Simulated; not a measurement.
**AlCl (quintet): correlated methods under varied settings**

Aim: run AlCl (quintet) at one geometry under a spread of methods and options, and see what each costs and gives.

The runs use an electronic-structure code, Gaussian basis; the settings change from run to run.

22 further runs of the same task are left out: 9 for a known fault of the program, 3 that didn't finish, 10 set aside as unsound or not needed.

### Step 1. What is computed

The geometry is a PBE0/def2-TZVPD stationary point (not a proven minimum) of the parent state, kept for this charge and spin.

2 atoms, charge 0, spin multiplicity 5.

Atoms are counted from 1 here; the program's logs count them from 0.

Bond lengths: Al1–Cl2 2.216 Å.

As a file:

```xyz
2
AlCl
Al    0.0000    0.0000    0.0000
Cl    0.0000    0.0000    2.2159
```

### Step 2. CCSD on ROHF/aug-cc-pVDZ

File in.yaml:

```yaml
crystal:
  periodic: [false, false, false]
  atoms:
    - {symbol: Al, position_ang: [0.000000, 0.000000, 0.000000]}
    - {symbol: Cl, position_ang: [0.000000, 0.000000, 2.215900]}
basis:
  gaussian: {orbitals: aug-cc-pVDZ}
magnetization: {spin_polarized: false, initial_magnetization: 4}
correlation: {method: ccsd, electrons: outside_noble_gas}
scf: {omitted_lower_state_checks: [cluster_reference]}
output: {forces: true}
```

The run is started by

```
dft run in.yaml --threads 1 --pin off --events-out ev --progress --plain --max-ram 2393MiB
```

Output:

```text
Functional definition: HF
  name "HF"
  cite "Fock, Z. Phys. 61, 126 (1930) doi:10.1007/BF01340294"
  parent pbe
  exchange = exact_x
  correlation = 0
these checks for a lower state are left out or cut short: cluster_reference
539 factors; integrals over basis functions are off by at most 9.4e-4 eV
mean field evaluation 1: about -19078.5273 eV, gradient 1.4e1 eV
mean field evaluation 2: about -19078.5282 eV, gradient 1.4e1 eV
mean field evaluation 4: about -19081.5632 eV, gradient 1.8e0 eV
mean field evaluation 8: about -19081.6083 eV, gradient 1.7e-3 eV
mean field evaluation 16: about -19081.6083 eV, gradient 3.9e-4 eV
mean field evaluation 32: about -19080.2698 eV, gradient 9.1e-1 eV
mean field -19081.60830079 eV, -701.2361710752 hartree, gradient 4.2e-6 eV, S^2 6.000000; 6 other end points of the search recorded, 0 dependent functions left out
10 core orbitals not correlated: weight in the atoms' cores, before any rotation towards them, 1.000 or more for the frozen orbitals, at most 0.000 for the correlated occupied ones
reference -19081.60830079 eV, -701.2361710752 hartree; 7, 3 occupied and 37, 41 virtual orbitals, 539 factors
second order -3.76916782 eV of doubles, -0.08513329 eV of singles
cycle   1  -4.31095545 eV  change   -4.6e-1 eV  update   4.9e-2
cycle   2  -4.45247200 eV  change   -1.4e-1 eV  update   1.9e-2
cycle   3  -4.46019831 eV  change   -7.7e-3 eV  update   5.8e-3
cycle   4  -4.45943337 eV  change    7.6e-4 eV  update   2.4e-3
cycle   5  -4.45985773 eV  change   -4.2e-4 eV  update   1.1e-3
cycle   6  -4.46006194 eV  change   -2.0e-4 eV  update   4.5e-4
cycle   7  -4.46011413 eV  change   -5.2e-5 eV  update   1.9e-4
cycle   8  -4.46010919 eV  change    4.9e-6 eV  update   7.4e-5
cycle   9  -4.46010428 eV  change    4.9e-6 eV  update   2.2e-5
cycle  10  -4.46010634 eV  change   -2.1e-6 eV  update   7.9e-6
cycle  11  -4.46010673 eV  change   -4.0e-7 eV  update   3.2e-6
cycle  12  -4.46010635 eV  change    3.8e-7 eV  update   1.2e-6
cycle  13  -4.46010590 eV  change    4.5e-7 eV  update   4.2e-7
the calculation of the forces begins
Total energy: -19086.06840669 eV, -701.4000769439 hartree
Atom 0 at     0.000000     0.000000     0.000000 Å, force     0.000000    -0.000000    -2.917482 eV/Å
Atom 1 at     0.000000     0.000000     2.215900 Å, force    -0.000000    -0.000000     2.917482 eV/Å
Dipole moment:    -0.000000    -0.000000     0.688221 e Å
Checks for a lower state left out: cluster_reference
```

It took 2.9 s on 1 thread of Arm Neoverse V2, shared host.

From the report: correlation -4.4601 eV; T1 0.014; largest double amplitude 0.05.

### Step 3. MP2 on UHF/cc-pVDZ

File in.yaml:

```yaml
crystal:
  periodic: [false, false, false]
  atoms:
    - {symbol: Al, position_ang: [0.000000, 0.000000, 0.000000]}
    - {symbol: Cl, position_ang: [0.000000, 0.000000, 2.215900]}
basis:
  gaussian: {orbitals: cc-pVDZ}
magnetization: {spin_polarized: true, initial_magnetization: 4}
correlation: {method: mp2, electrons: valence}
accuracy: high
scf: {lower_state_search: off}
```

Launched as before.

Output:

```text
Functional definition: HF
  name "HF"
  cite "Fock, Z. Phys. 61, 126 (1930) doi:10.1007/BF01340294"
  parent pbe
  exchange = exact_x
  correlation = 0
these checks for a lower state are left out or cut short: stability, starts, cluster_reference, orbital_swaps, neighbouring_geometries, increment
697 factors; integrals over basis functions are off by at most 3.6e-9 eV
mean field evaluation 1: about -19078.5130 eV, gradient 1.4e1 eV
mean field evaluation 2: about -19078.5173 eV, gradient 1.4e1 eV
mean field evaluation 4: about -19081.4583 eV, gradient 2.7e0 eV
mean field evaluation 8: about -19081.6269 eV, gradient 1.6e-3 eV
mean field -19081.62686317 eV, -701.2368532304 hartree, gradient 3.6e-8 eV, S^2 6.006732; 0 other end points of the search recorded, 0 dependent functions left out
10 core orbitals not correlated: weight in the atoms' cores, before any rotation towards them, 1.000 or more for the frozen orbitals, at most 0.000 for the correlated occupied ones
reference -19081.62686317 eV, -701.2368532304 hartree; 7, 3 occupied and 19, 23 virtual orbitals, 697 factors
second order -3.47936950 eV of doubles, -0.00000000 eV of singles
Total energy: -19085.10623268 eV, -701.3647177012 hartree
Checks for a lower state left out: stability, starts, cluster_reference, orbital_swaps, neighbouring_geometries, increment
```

Run time: 0.39 s. Hardware: 1 thread of Arm Neoverse V2, shared host.

From the report: ⟨S²⟩ of the determinant 6.007 (pure quintet: 6.00).

### Step 4. CCSDT(Q)/B on ROHF/6-31G

File in.yaml:

```yaml
crystal:
  periodic: [false, false, false]
  atoms:
    - {symbol: Al, position_ang: [0.000000, 0.000000, 0.000000]}
    - {symbol: Cl, position_ang: [0.000000, 0.000000, 2.215900]}
basis:
  gaussian: {orbitals: 6-31G}
magnetization: {spin_polarized: false, initial_magnetization: 4}
correlation: {method: ccsdt_q_b, electrons: outside_noble_gas}
scf: {lower_state_search: full}
```

Same command.

Output:

```text
Functional definition: HF
  name "HF"
  cite "Fock, Z. Phys. 61, 126 (1930) doi:10.1007/BF01340294"
  parent pbe
  exchange = exact_x
  correlation = 0
491 factors; integrals over basis functions are off by at most 8.3e-8 eV
mean field evaluation 1: about -19077.7683 eV, gradient 1.4e1 eV
mean field evaluation 2: about -19077.7722 eV, gradient 1.4e1 eV
mean field evaluation 4: about -19079.9718 eV, gradient 1.2e0 eV
mean field evaluation 8: about -19080.0068 eV, gradient 2.9e-3 eV
mean field evaluation 16: about -19079.9661 eV, gradient 2.4e-1 eV
mean field evaluation 32: about -19079.9578 eV, gradient 2.3e0 eV
mean field evaluation 64: about -19077.7251 eV, gradient 1.8e0 eV
mean field evaluation 96: about -19077.6154 eV, gradient 2.7e-1 eV
mean field evaluation 128: about -19077.7668 eV, gradient 2.0e-1 eV
mean field evaluation 160: about -19077.6167 eV, gradient 1.8e-5 eV
mean field evaluation 192: about -19080.0068 eV, gradient 2.2e-4 eV
mean field evaluation 224: about -19077.6152 eV, gradient 2.4e-1 eV
mean field evaluation 256: about -19078.6491 eV, gradient 7.6e-3 eV
mean field evaluation 288: about -19077.6167 eV, gradient 7.6e-4 eV
mean field evaluation 320: about -19078.5979 eV, gradient 2.8e-1 eV
mean field evaluation 352: about -19076.3286 eV, gradient 7.7e-1 eV
mean field evaluation 384: about -19078.6491 eV, gradient 6.8e-2 eV
mean field evaluation 416: about -19077.6167 eV, gradient 6.9e-4 eV
mean field -19080.00675594 eV, -701.1773153879 hartree, gradient 1.8e-6 eV, S^2 6.000000; 13 other end points of the search recorded, 0 dependent functions left out
mean field evaluation 448: about -19080.0208 eV, gradient 2.4e-4 eV
determinant -19080.00675594 eV, -701.1773153879 hartree, with singles and doubles -19081.04576193 eV, -701.2154981535 hartree
determinant -19078.64910263 eV, -701.1274225489 hartree, with singles and doubles -19079.66220535 eV, -701.1646533871 hartree
determinant -19077.76733456 eV, -701.0950181698 hartree, with singles and doubles -19078.89451532 eV, -701.1364412987 hartree
determinant -19077.61674822 eV, -701.0894842240 hartree, with singles and doubles -19078.75234768 eV, -701.1312167342 hartree
10 core orbitals not correlated: weight in the atoms' cores, before any rotation towards them, 1.000 or more for the frozen orbitals, at most 0.000 for the correlated occupied ones
reference -19080.00675594 eV, -701.1773153879 hartree; 7, 3 occupied and 9, 13 virtual orbitals, 491 factors
second order -0.82041246 eV of doubles, -0.00901005 eV of singles
cycle   1  -0.97137901 eV  change   -1.4e-1 eV  update   3.5e-2
cycle   2  -1.04424925 eV  change   -7.3e-2 eV  update   1.4e-2
cycle   3  -1.05439128 eV  change   -1.0e-2 eV  update   5.6e-3
cycle   4  -1.05539282 eV  change   -1.0e-3 eV  update   3.0e-3
cycle   5  -1.05553571 eV  change   -1.4e-4 eV  update   1.9e-3
cycle   6  -1.05623160 eV  change   -7.0e-4 eV  update   1.1e-3
cycle   7  -1.05655994 eV  change   -3.3e-4 eV  update   5.0e-4
cycle   8  -1.05649686 eV  change    6.3e-5 eV  update   1.8e-4
cycle   9  -1.05645033 eV  change    4.7e-5 eV  update   7.5e-5
cycle  10  -1.05645214 eV  change   -1.8e-6 eV  update   3.5e-5
cycle  11  -1.05646322 eV  change   -1.1e-5 eV  update   1.6e-5
cycle  12  -1.05646030 eV  change    2.9e-6 eV  update   5.9e-6
cycle  13  -1.05645921 eV  change    1.1e-6 eV  update   2.6e-6
cycle  14  -1.05645882 eV  change    3.9e-7 eV  update   1.1e-6
perturbative correction 0.00086789 eV, 0.0000318944 hartree
Total energy: -19081.06234688 eV, -701.2161076391 hartree
```

Wall time 3.2 s (1 thread of Arm Neoverse V2, shared host).

From the report: correlation -1.0556 eV; T1 0.009; largest double amplitude 0.04.

### Step 5. BCCD(T)/STO-3G

File in.yaml:

```yaml
crystal:
  periodic: [false, false, false]
  atoms:
    - {symbol: Al, position_ang: [0.000000, 0.000000, 0.000000]}
    - {symbol: Cl, position_ang: [0.000000, 0.000000, 2.215900]}
basis:
  gaussian: {orbitals: STO-3G, point_charges: [{charge: -1.00, position_ang: [3.442, -0.155, -0.162]}]}
magnetization: {spin_polarized: false, initial_magnetization: 4}
hamiltonian: {xc: {name: B3LYP}}
correlation: {method: bccd_t, electrons: valence}
scf: {lower_state_search: light}
```

Launched as before.

Output:

```text
Functional definition: B3LYP
  name "B3LYP"
  cite "Stephens, Devlin, Chabalowski & Frisch, J. Phys. Chem. 98, 11623 (1994) doi:10.1021/j100096a001"
  cite "Becke, Phys. Rev. A 38, 3098 (1988) doi:10.1103/PhysRevA.38.3098"
  cite "Lee, Yang & Parr, Phys. Rev. B 37, 785 (1988) doi:10.1103/PhysRevB.37.785"
  cite "Vosko, Wilk & Nusair, Can. J. Phys. 58, 1200 (1980) doi:10.1139/p80-159"
  parameter a0 = 0.2
  parameter ax = 0.72
  parameter ac = 0.81
  exchange = (1 - a0 - ax)*slater_x + ax*b88_x + a0*exact_x
  correlation = (1 - ac)*vwn_rpa_c + ac*lyp_c
186 factors; integrals over basis functions are off by at most 8.6e-6 eV
mean field evaluation 1: about -18890.3305 eV, gradient 5.2e0 eV
mean field evaluation 2: about -18890.3346 eV, gradient 5.2e0 eV
mean field evaluation 4: about -18890.6490 eV, gradient 6.2e-2 eV
mean field evaluation 8: about -18890.6489 eV, gradient 2.8e-4 eV
mean field evaluation 16: about -18890.6489 eV, gradient 3.0e-8 eV
mean field evaluation 32: about -18890.6487 eV, gradient 1.1e-1 eV
mean field -18890.64885878 eV, -694.2185410184 hartree, gradient 4.2e-8 eV, S^2 6.000000; 4 other end points of the search recorded, 0 dependent functions left out
mean field evaluation 64: about -18863.4296 eV, gradient 6.8e-2 eV
10 core orbitals not correlated: weight in the atoms' cores, before any rotation towards them, 0.999 or more for the frozen orbitals, at most 0.000 for the correlated occupied ones
reference -18863.32221421 eV, -693.2143053531 hartree; 7, 3 occupied and 1, 5 virtual orbitals, 186 factors
second order -0.03822665 eV of doubles, -0.01878386 eV of singles
cycle   1  -0.06647215 eV  change   -9.6e-3 eV  update   9.7e-3
cycle   2  -0.07150767 eV  change   -5.0e-3 eV  update   5.6e-3
cycle   3  -0.07348176 eV  change   -2.0e-3 eV  update   3.3e-3
cycle   4  -0.07492436 eV  change   -1.4e-3 eV  update   2.2e-3
cycle   5  -0.07545722 eV  change   -5.3e-4 eV  update   9.9e-4
cycle   6  -0.07548829 eV  change   -3.1e-5 eV  update   1.9e-4
cycle   7  -0.07549315 eV  change   -4.9e-6 eV  update   3.7e-5
cycle   8  -0.07549548 eV  change   -2.3e-6 eV  update   2.5e-5
cycle   9  -0.07549546 eV  change    2.0e-8 eV  update   1.4e-5
cycle  10  -0.07549554 eV  change   -8.0e-8 eV  update   7.2e-6
perturbative correction -0.00009743 eV, -0.0000035806 hartree
Total energy: -18863.39780718 eV, -693.2170833438 hartree
```

Run time: 1.1 s. Hardware: 1 thread of Arm Neoverse V2, shared host.

From the report: correlation -0.0756 eV; largest double amplitude 0.04.

### Step 6. HF/def2-SVPD

File in.yaml:

```yaml
crystal:
  periodic: [false, false, false]
  atoms:
    - {symbol: Al, position_ang: [0.000000, 0.000000, 0.000000]}
    - {symbol: Cl, position_ang: [0.000000, 0.000000, 2.215900]}
basis:
  gaussian: {orbitals: def2-SVPD}
magnetization: {spin_polarized: true, initial_magnetization: 4}
hamiltonian: {xc: hf, pseudopotentials: {relativity: none}}
output: {orbitals: {seedname: orbitals}}
```

Same command.

Output:

```text
Functional definition: HF
  name "HF"
  cite "Fock, Z. Phys. 61, 126 (1930) doi:10.1007/BF01340294"
  parent pbe
  exchange = exact_x
  correlation = 0
457 factors; integrals over basis functions are off by at most 6.1e-4 eV
mean field evaluation 1: about -19072.5729 eV, gradient 1.4e1 eV
mean field evaluation 2: about -19072.6166 eV, gradient 1.4e1 eV
mean field evaluation 4: about -19075.4203 eV, gradient 2.6e0 eV
mean field evaluation 8: about -19075.5758 eV, gradient 1.8e-3 eV
mean field evaluation 16: about -19072.0690 eV, gradient 1.5e1 eV
mean field evaluation 32: about -19072.0672 eV, gradient 1.5e1 eV
mean field -19075.57580077 eV, -701.0144807887 hartree, gradient 8.4e-6 eV, S^2 6.007619; 0 other end points of the search recorded, 0 dependent functions left out
reference -19075.57580077 eV, -701.0144807887 hartree; 17, 13 occupied and 34, 38 virtual orbitals, 457 factors
Total energy: -19075.57580077 eV, -701.0144807887 hartree
```

Run time: 0.45 s. Hardware: 1 thread of Arm Neoverse V2, shared host.

From the report: ⟨S²⟩ of the determinant 6.008 (pure quintet: 6.00).

### Step 7. CCSDT(Q) on ROHF/STO-3G

File in.yaml:

```yaml
crystal:
  periodic: [false, false, false]
  atoms:
    - {symbol: Al, position_ang: [0.000000, 0.000000, 0.000000]}
    - {symbol: Cl, position_ang: [0.000000, 0.000000, 2.215900]}
basis:
  gaussian: {orbitals: STO-3G}
magnetization: {spin_polarized: false, initial_magnetization: 4}
correlation: {method: ccsdt_q, electrons: valence}
scf: {lower_state_search: light}
output: {forces: true}
```

Same command.

Output:

```text
Functional definition: HF
  name "HF"
  cite "Fock, Z. Phys. 61, 126 (1930) doi:10.1007/BF01340294"
  parent pbe
  exchange = exact_x
  correlation = 0
292 factors; integrals over basis functions are off by at most 2.9e-8 eV
mean field evaluation 1: about -18862.0970 eV, gradient 1.1e1 eV
mean field evaluation 2: about -18862.1161 eV, gradient 1.1e1 eV
mean field evaluation 4: about -18863.5428 eV, gradient 1.4e-1 eV
mean field evaluation 8: about -18863.5425 eV, gradient 1.4e-5 eV
mean field evaluation 16: about -18863.5425 eV, gradient 1.4e-2 eV
mean field evaluation 32: about -18863.5422 eV, gradient 1.7e-1 eV
mean field evaluation 64: about -18860.0991 eV, gradient 7.7e-5 eV
mean field evaluation 96: about -18860.0828 eV, gradient 1.3e0 eV
mean field evaluation 128: about -18860.0979 eV, gradient 1.0e-1 eV
mean field -18863.54252052 eV, -693.2224014606 hartree, gradient 1.3e-6 eV, S^2 6.000000; 9 other end points of the search recorded, 0 dependent functions left out
mean field evaluation 160: about -18863.5465 eV, gradient 1.7e-1 eV
determinant -18863.54252052 eV, -693.2224014606 hartree, with singles and doubles -18863.59810708 eV, -693.2244442292 hartree
determinant -18862.64352386 eV, -693.1893639428 hartree, with singles and doubles -18862.69077524 eV, -693.1911003991 hartree
determinant -18860.09912395 eV, -693.0958589708 hartree, with singles and doubles -18860.11855472 eV, -693.0965730386 hartree
10 core orbitals not correlated: weight in the atoms' cores, before any rotation towards them, 1.000 or more for the frozen orbitals, at most 0.000 for the correlated occupied ones
reference -18863.54252052 eV, -693.2224014606 hartree; 7, 3 occupied and 1, 5 virtual orbitals, 292 factors
second order -0.03515975 eV of doubles, -0.00232459 eV of singles
cycle   1  -0.04600326 eV  change   -8.5e-3 eV  update   9.5e-3
cycle   2  -0.05269803 eV  change   -6.7e-3 eV  update   5.5e-3
cycle   3  -0.05412316 eV  change   -1.4e-3 eV  update   3.0e-3
cycle   4  -0.05522783 eV  change   -1.1e-3 eV  update   1.9e-3
cycle   5  -0.05567837 eV  change   -4.5e-4 eV  update   8.6e-4
cycle   6  -0.05570984 eV  change   -3.1e-5 eV  update   2.0e-4
cycle   7  -0.05571059 eV  change   -7.5e-7 eV  update   3.9e-5
cycle   8  -0.05571217 eV  change   -1.6e-6 eV  update   1.0e-5
cycle   9  -0.05571209 eV  change    8.0e-8 eV  update   1.7e-6
cycle  10  -0.05571200 eV  change    8.7e-8 eV  update   6.9e-7
cycle  11  -0.05571197 eV  change    2.5e-8 eV  update   2.4e-7
perturbative correction 0.00000002 eV, 0.0000000006 hartree
the calculation of the forces begins
Total energy: -18863.59823247 eV, -693.2244488372 hartree
Atom 0 at     0.000000     0.000000     0.000000 Å, force     0.000000     0.000000    -3.189363 eV/Å
Atom 1 at     0.000000     0.000000     2.215900 Å, force    -0.000000     0.000000     3.189363 eV/Å
Dipole moment:     0.000000     0.000000     0.356296 e Å
```

Wall time 2.8 s (1 thread of Arm Neoverse V2, shared host).

From the report: correlation -0.0557 eV; T1 0.003; largest double amplitude 0.04.

### Step 8. CCSD/6-31++G**

File in.yaml:

```yaml
crystal:
  periodic: [false, false, false]
  atoms:
    - {symbol: Al, position_ang: [0.000000, 0.000000, 0.000000]}
    - {symbol: Cl, position_ang: [0.000000, 0.000000, 2.215900]}
basis:
  gaussian: {orbitals: "6-31++G**"}
magnetization: {spin_polarized: true, initial_magnetization: 4}
hamiltonian: {xc: {name: PBE}}
correlation: {method: ccsd, electrons: outside_noble_gas, diis_vectors: 1}
output: {forces: true}
```

The command is unchanged.

Output:

```text
Functional definition: PBE
  name "PBE"
  cite "Perdew, Burke & Ernzerhof, Phys. Rev. Lett. 77, 3865 (1996) doi:10.1103/PhysRevLett.77.3865"
  parent pbe
  parameter kappa = 0.804
  parameter beta = 0.06672455060314922
  exchange = pbe_x(kappa = kappa, mu = beta*pi^2/3)
  correlation = pbe_c(beta = beta)
374 factors; integrals over basis functions are off by at most 8.7e-4 eV
mean field evaluation 1: about -19101.8274 eV, gradient 8.9e0 eV
mean field evaluation 2: about -19101.8213 eV, gradient 8.9e0 eV
mean field evaluation 4: about -19102.7066 eV, gradient 5.6e-1 eV
mean field evaluation 8: about -19102.7100 eV, gradient 1.0e-2 eV
mean field evaluation 16: about -19102.5592 eV, gradient 4.7e0 eV
mean field evaluation 32: about -19100.7624 eV, gradient 3.1e0 eV
mean field -19102.70997915 eV, -702.0116434520 hartree, gradient 4.8e-6 eV, S^2 6.001934; 3 other end points of the search recorded, 0 dependent functions left out
10 core orbitals not correlated: weight in the atoms' cores, before any rotation towards them, 1.000 or more for the frozen orbitals, at most 0.000 for the correlated occupied ones
reference -19080.31047475 eV, -701.1884768481 hartree; 7, 3 occupied and 29, 33 virtual orbitals, 374 factors
second order -3.46968680 eV of doubles, -0.15927799 eV of singles
cycle   1  -4.00865724 eV  change   -3.8e-1 eV  update   3.9e-2
cycle   2  -4.11169019 eV  change   -1.0e-1 eV  update   1.3e-2
cycle   3  -4.11966570 eV  change   -8.0e-3 eV  update   4.1e-3
cycle   4  -4.12178598 eV  change   -2.1e-3 eV  update   2.1e-3
cycle   5  -4.12179586 eV  change   -9.9e-6 eV  update   1.3e-3
cycle   6  -4.12219863 eV  change   -4.0e-4 eV  update   6.9e-4
cycle   7  -4.12201877 eV  change    1.8e-4 eV  update   3.0e-4
cycle   8  -4.12205819 eV  change   -3.9e-5 eV  update   1.5e-4
cycle   9  -4.12201893 eV  change    3.9e-5 eV  update   8.5e-5
cycle  10  -4.12203655 eV  change   -1.8e-5 eV  update   4.7e-5
cycle  11  -4.12203103 eV  change    5.5e-6 eV  update   2.6e-5
cycle  12  -4.12203884 eV  change   -7.8e-6 eV  update   1.4e-5
cycle  13  -4.12203815 eV  change    6.9e-7 eV  update   7.8e-6
cycle  14  -4.12204052 eV  change   -2.4e-6 eV  update   4.6e-6
cycle  15  -4.12204043 eV  change    9.0e-8 eV  update   2.7e-6
cycle  16  -4.12204122 eV  change   -7.9e-7 eV  update   1.5e-6
cycle  17  -4.12204125 eV  change   -2.7e-8 eV  update   8.4e-7
the calculation of the forces begins
Total energy: -19084.43251600 eV, -701.3399590699 hartree
Atom 0 at     0.000000     0.000000     0.000000 Å, force     0.000000    -0.000000    -2.419134 eV/Å
Atom 1 at     0.000000     0.000000     2.215900 Å, force    -0.000000     0.000000     2.419134 eV/Å
Dipole moment:     0.000000     0.000000     0.771769 e Å
```

Run time: 3.9 s. Hardware: 1 thread of Arm Neoverse V2, shared host.

From the report: ⟨S²⟩ of the determinant 6.002 (pure quintet: 6.00); correlation -4.1220 eV; T1 0.018; largest double amplitude 0.04. The orbitals are Kohn-Sham ones, so correlation energy and T1 don't compare with those on Hartree-Fock orbitals.

(Part 1 of 2 ends here.)
